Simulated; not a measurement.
CdSe (wurtzite, P6_3mc), PBE in a plane-wave PAW code, all energies at zero smearing, with the estimated change up to a 700 eV cutoff added, with one set of potentials and settings (totals compare only within such a set). Cell of 4 atoms (2 Cd, 2 Se): -27449.594 eV.

| element | reference phase | E (eV/atom) |
|---|---|---|
| Cd | P6_3/mmc, 2 atoms in the cell | -8254.4547 |
| Se | P3_121, 3 atoms in the cell | -5469.0798 |

Formation energy per atom, worked out: (-27449.594 − 2×(-8254.4547) − 2×(-5469.0798))/4 = -0.631 eV/atom (-61 kJ per mol of atoms), at 0 K, without zero-point energy or fitted corrections.

Measured, for comparison: ΔH_f (eV/atom) -0.75 [room temperature; 298 K; as given in Yubo Zhang, Daniil A. Kitchaev, Julia Yang et al., npj Computational Materials (2018), doi:10.1038/s41524-018-0065-z] against -0.63. The calculation is for a static lattice.

The cell was relaxed with PBE under the symmetry of its start. The references are the lowest solids computed at this level, not always the standard phases.

Potentials: the later of the program's two PAW sets.
